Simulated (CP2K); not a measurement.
**BLYP-D3(BJ)/DZVP-MOLOPT-SR-GTH (core potential) run of CH6Si (SMILES C[SiH3])**

Aim: the vertical ionisation energy of CH6Si at BLYP-D3(BJ)/DZVP-MOLOPT-SR-GTH (core potential), from 2 runs. 

The results are computed with CP2K 2026.2.

1 further run of the same task is left out (set aside as unsound or not needed).

**Experimental background.**

NIST CCCBDB quotes, for the gas: dipole moment 0.74 D.

The runs below are set against these values where they give the same quantity.

## (1) The structure to begin with

CH6Si: 8 atoms, total charge 0, spin state singlet. As SMILES, `C[SiH3]`. The shape is that of a PBE0-D4/def2-TZVP optimisation.

Bond lengths: C1–Si2 1.871 Å, C1–H3 1.092 Å, C1–H4 1.092 Å, C1–H5 1.092 Å, Si2–H6 1.488 Å, Si2–H7 1.488 Å, Si2–H8 1.488 Å. Some angles: C1–Si2–H6 110.7°, C1–Si2–H7 110.7°, C1–Si2–H8 110.7°, Si2–C1–H3 110.8°, Si2–C1–H4 110.8°, Si2–C1–H5 110.8°, H6–Si2–H7 108.2°, H6–Si2–H8 108.2°, H7–Si2–H8 108.2°, H3–C1–H4 108.1°.

## (2) A single-point energy at BLYP-D3(BJ)/DZVP-MOLOPT-SR-GTH (core potential)

Contents of molecule.inp:

```
&GLOBAL
  PROJECT molecule
  RUN_TYPE ENERGY
  PRINT_LEVEL MEDIUM
&END GLOBAL

&FORCE_EVAL
  METHOD QS
  &DFT
    BASIS_SET_FILE_NAME BASIS_MOLOPT
    POTENTIAL_FILE_NAME GTH_POTENTIALS
    CHARGE 0
    MULTIPLICITY 1
    &QS
      METHOD GPW
      EPS_DEFAULT 1.0E-10
    &END QS
    # real-space grids
    &MGRID
      CUTOFF 400
      REL_CUTOFF 50
      NGRIDS 4
    &END MGRID
    # isolated system
    &POISSON
      PERIODIC NONE
      POISSON_SOLVER MULTIPOLE
    &END POISSON
    &SCF
      SCF_GUESS ATOMIC
      EPS_SCF 1.0E-06
      MAX_SCF 40
      &OT ON
        MINIMIZER DIIS
        PRECONDITIONER FULL_ALL
      &END OT
      &OUTER_SCF
        EPS_SCF 1.0E-06
        MAX_SCF 5
      &END OUTER_SCF
    &END SCF
    &XC
      &XC_FUNCTIONAL BLYP
      &END XC_FUNCTIONAL
      &VDW_POTENTIAL
        POTENTIAL_TYPE PAIR_POTENTIAL
        &PAIR_POTENTIAL
          TYPE DFTD3(BJ)
          PARAMETER_FILE_NAME dftd3.dat
          REFERENCE_FUNCTIONAL BLYP
          R_CUTOFF 15
        &END PAIR_POTENTIAL
      &END VDW_POTENTIAL
    &END XC
    # extra output
    &PRINT
      &MOMENTS
        PERIODIC F
        REFERENCE COM
        MAX_MOMENT 1
      &END MOMENTS
      &MO_CUBES
        NLUMO 3
        NHOMO -1
        WRITE_CUBE F
      &END MO_CUBES
      &HIRSHFELD OFF
      &END HIRSHFELD
    &END PRINT
  &END DFT
  # structure
  &SUBSYS
    &CELL
      ABC [angstrom] 9.8 9.9 10.4
      PERIODIC NONE
    &END CELL
    &COORD
      C      4.535955     5.365985     4.186905
      Si     4.879875     4.911695     5.968705
      H      3.476985     5.238755     3.951625
      H      5.112925     4.734825     3.507405
      H      4.804055     6.406965     3.993345
      H      4.092495     5.772465     6.892595
      H      6.323015     5.086235     6.287075
      H      4.514345     3.493035     6.229985
    &END COORD
    &KIND C
      BASIS_SET DZVP-MOLOPT-SR-GTH-q4
      POTENTIAL GTH-BLYP-q4
    &END KIND
    &KIND Si
      BASIS_SET DZVP-MOLOPT-SR-GTH-q4
      POTENTIAL GTH-BLYP-q4
    &END KIND
    &KIND H
      BASIS_SET DZVP-MOLOPT-SR-GTH-q1
      POTENTIAL GTH-BLYP-q1
    &END KIND
  &END SUBSYS
&END FORCE_EVAL
```

Run with:

```console
OMP_NUM_THREADS=1 cp2k.psmp molecule.inp > molecule.out
```

Output:

```text
CP2K| version string:                                       CP2K version 2026.2
[...]
 GLOBAL| Method name                                                        CP2K
[...]
 GLOBAL| Run type                                                         ENERGY
[...]
 DFT| Spin restricted Kohn-Sham (RKS) calculation                            RKS
 DFT| Multiplicity                                                             1
[...]
 DFT| Charge                                                                   0
[...]
 FUNCTIONAL| BECKE88:
 FUNCTIONAL| LYP:
[...]
 QS| Method:                                                                 GPW
[...]
 QS| Density cutoff [a.u.]:                                                200.0
[...]
 QS| Relative density cutoff [a.u.]:                                        25.0
[...]
                             - Atoms:                                          8
[...]
                             - Spherical basis functions:                     56
[...]
 Number of electrons:                                                         14
[...]
     1 OT DIIS     0.15E+00    0.7     0.22847239       -11.4313720772 -1.14E+01
[...]
    21 OT DIIS     0.15E+00    0.7     0.00000073       -13.1230835151 -1.87E-11
  *** SCF run converged in    21 steps ***
[...]
  Overlap energy of the core charge distribution:               0.00000088825320
  Self energy of the core charge distribution:                -32.07182523909472
  Core Hamiltonian energy:                                      9.43131712263800
  Hartree energy:                                              14.57081917884413
  Exchange-correlation energy:                                 -5.04438199042779
  Dispersion energy:                                           -0.00901347535938
  Total energy:                                               -13.12308351514656
[...]
                     Mulliken Population Analysis
 #  Atom  Element  Kind  Atomic population                           Net charge
       1     C        1          4.367910                             -0.367910
       2     Si       2          3.933834                              0.066166
       3     H        3          0.927795                              0.072205
       4     H        3          0.927773                              0.072227
       5     H        3          0.927774                              0.072226
       6     H        3          0.971714                              0.028286
       7     H        3          0.971590                              0.028410
       8     H        3          0.971610                              0.028390
 # Total charge                             14.000000                  0.000000
[...]
  Dipole moment [Debye]
    X= -0.1177079E+00 Y=  0.1565650E+00 Z= -0.6205304E+00  Total=      0.6507117
[...]
 HOMO - LUMO gap [eV] :    8.567692
 ENERGY| Total FORCE_EVAL ( QS ) energy [hartree]            -13.123083515146556
[...]
```

Wall time 17 s (1 thread of Arm Neoverse V2, shared host); peak memory 0.78 GiB.

## (3) The doublet cation, same level

Contents of calc.inp:

```
&force_eval
   method Quickstep
   &dft
      basis_set_file_name BASIS_MOLOPT
      potential_file_name GTH_POTENTIALS
      charge 1
      multiplicity 2
      uks T
      &qs
         method GPW
         eps_default 1.0E-10
      &end
      &mgrid
         cutoff 400
         rel_cutoff 50
         ngrids 4
      &end
      &poisson
         periodic NONE
         poisson_solver MULTIPOLE
      &end
      &scf
         scf_guess ATOMIC
         eps_scf 1.0E-06
         max_scf 30
         &ot ON
            minimizer DIIS
            preconditioner FULL_ALL
         &end
         &outer_scf
            eps_scf 1.0E-06
            max_scf 8
         &end
      &end
      &xc
         &xc_functional BLYP
         &end
         &vdw_potential
            potential_type PAIR_POTENTIAL
            &pair_potential
               type DFTD3(BJ)
               parameter_file_name dftd3.dat
               reference_functional BLYP
               r_cutoff 15
            &end
         &end
      &end
      &print
         &moments
            periodic F
            reference COM
            max_moment 1
         &end
         &mo_cubes
            nlumo 5
            nhomo -1
            write_cube F
         &end
         &hirshfeld OFF
         &end
      &end
   &end
   &subsys
      &cell
         abc [angstrom] 9.8 9.9 10.4
         periodic NONE
      &end
      &coord
         C      4.535955     5.365985     4.186905
         Si     4.879875     4.911695     5.968705
         H      3.476985     5.238755     3.951625
         H      5.112925     4.734825     3.507405
         H      4.804055     6.406965     3.993345
         H      4.092495     5.772465     6.892595
         H      6.323015     5.086235     6.287075
         H      4.514345     3.493035     6.229985
      &end
      &kind C
         basis_set DZVP-MOLOPT-SR-GTH-q4
         potential GTH-BLYP-q4
      &end
      &kind Si
         basis_set DZVP-MOLOPT-SR-GTH-q4
         potential GTH-BLYP-q4
      &end
      &kind H
         basis_set DZVP-MOLOPT-SR-GTH-q1
         potential GTH-BLYP-q1
      &end
   &end
&end

&global
   project_name calc
   run_type ENERGY
   print_level MEDIUM
&end
```

Run with:

```console
OMP_NUM_THREADS=1 cp2k.psmp calc.inp > calc.out
```

Output (excerpt; [...] marks lines left out):

```text
CP2K| version string:                                       CP2K version 2026.2
[...]
 GLOBAL| Method name                                                        CP2K
[...]
 GLOBAL| Run type                                                         ENERGY
[...]
 DFT| Spin unrestricted (spin-polarized) Kohn-Sham calculation               UKS
 DFT| Multiplicity                                                             2
[...]
 DFT| Charge                                                                   1
[...]
 FUNCTIONAL| BECKE88:
 FUNCTIONAL| LYP:
[...]
 QS| Method:                                                                 GPW
[...]
 QS| Density cutoff [a.u.]:                                                200.0
[...]
 QS| Relative density cutoff [a.u.]:                                        25.0
[...]
                             - Atoms:                                          8
[...]
                             - Spherical basis functions:                     56
[...]
 Number of electrons:                                                          7
[...]
     1 OT DIIS     0.15E+00    1.3     0.12103382       -11.0891447740 -1.11E+01
[...]
     6 OT DIIS     0.15E+00    1.4     0.00000050       -12.7137170915 -1.19E-09
  *** SCF run converged in     6 steps ***
[...]
  Overlap energy of the core charge distribution:               0.00000088825320
  Self energy of the core charge distribution:                -32.07182523909472
  Core Hamiltonian energy:                                      9.11608831730308
  Hartree energy:                                              14.96257751430121
  Exchange-correlation energy:                                 -4.71154509686913
  Dispersion energy:                                           -0.00901347535938
  Total energy:                                               -12.71371709146575
[...]
                     Mulliken Population Analysis
 #  Atom  Element  Kind  Atomic population (alpha,beta) Net charge  Spin moment
       1     C        1         2.250245     1.948647    -0.198892     0.301599
       2     Si       2         1.860525     1.600464     0.539011     0.260060
       3     H        3         0.452246     0.417978     0.129776     0.034269
[...]
  Dipole moment [Debye]
    X=  0.2380422E-01 Y= -0.1486331E-01 Z= -0.2997454E+00  Total=      0.3010562
[...]
 HOMO - LUMO gap [eV] :    0.089845
 ENERGY| Total FORCE_EVAL ( QS ) energy [hartree]            -12.713717091465748
[...]
```

Run time: 55 s. Hardware: 1 thread of Arm Neoverse V2, shared host; peak memory 0.99 GiB.

## (4) Outcome

At BLYP-D3(BJ)/DZVP-MOLOPT-SR-GTH (core potential):

```
                                          quantity          value
                       singlet CH6Si: total energy   -13.12308 Eh
                      singlet CH6Si: dipole moment         0.65 D
                        singlet CH6Si: HOMO energy       -7.67 eV
                        singlet CH6Si: LUMO energy        0.90 eV
                      singlet CH6Si: HOMO–LUMO gap        8.57 eV
                  singlet CH6Si: dispersion energy  -23.66 kJ/mol
                      doublet cation: total energy   -12.71372 Eh
doublet cation: HOMO energy (highest over α and β)      -14.62 eV
 doublet cation: LUMO energy (lowest over α and β)      -14.53 eV
                 doublet cation: dispersion energy  -23.66 kJ/mol
                              doublet cation: ⟨S²⟩          0.754
vertical ionisation energy (to the doublet cation)      11.139 eV
```

Removing an electron at fixed nuclei costs 11.14 eV (257 kcal/mol). −ε(HOMO) before ionisation, 7.67 eV, is 3.47 eV below this ionisation energy. At BLYP-D3(BJ)/DZVP-MOLOPT-SR-GTH: The measured dipole moment is 0.74 D (NIST CCCBDB); the computed value is 0.09 D (12 %) too low.
